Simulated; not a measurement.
SnTe (rock salt): measured values beside static-lattice DFT from the program (plane waves, PAW), each functional on its own relaxed cell.

Basis and source of the measured values:
- a, V: room temperature; as given in Ayanesh Maiti, Ankita Singh, Kartik K. Iyer et al., Applied Physics Letters (2022), arXiv:2109.01420
- B₀, K_Hill, G_Hill: temperature not stated; as given in Cormac Toher, Corey Oses, Jose J. Plata et al., Physical Review Materials (2017), arXiv:1611.05714
- gap: bulk gap, ARPES or transport; rounded; 0 K or low temperature; 4 K; as given in Yoichi Ando, Journal of the Physical Society of Japan (2013), arXiv:1304.5693
- C11, C12, C44: temperature not stated; as given in arXiv:1811.08464
- ΔH_f: room temperature; 298 K; as given in Amanda Wang, Ryan Kingsbury, Matthew McDermott et al., Scientific Reports (2021), doi:10.1038/s41598-021-94550-5

| quantity | measured | HSE06 | PBE | r²SCAN |
|---|---|---|---|---|
| a (Å) | 6.316 | ___ | 6.409 | 6.374 |
| V (Å³/atom) | 31.50 | ___ | 32.91 | 32.37 |
| B₀ (GPa) | 37.8 | ___ | 40.2 | 43.8 |
| gap (eV) | 0.30 | ___ | 0.05 | 0.14 |
| K_Hill (GPa) | 37.8 | – | 41.2 | – |
| G_Hill (GPa) | 20.8 | – | 27.7 | – |
| C11 (GPa) | 109 | – | 116 | – |
| C12 (GPa) | 2.1 | – | 4.0 | – |
| C44 (GPa) | 9.7 | – | 16.6 | – |
| ΔH_f (eV/atom) | -0.31 | – | -0.29 | -0.26 |

Problem. Some entries are withheld; supply them.

Solution. 
- a (Å), HSE06: 6.364
- V (Å³/atom), HSE06: 32.22
- B₀ (GPa), HSE06: 43.4
- gap (eV), HSE06: 0.23

Where the basis is not the static lattice, differences also hold thermal and zero-point effects, which the calculations leave out.

Unstable at this level: SnTe, rock salt with PBE. All cells were relaxed under the symmetry of their starts (and spin orders); stability against distortions was not tested throughout. Scalar-relativistic: spin–orbit coupling is off unless named, which matters more the heavier the elements.

Potentials: the later of the program's two PAW sets.

The program is a plane-wave DFT code.

Formation energies count from the lowest solids of the elements computed at the same level, not from gases.
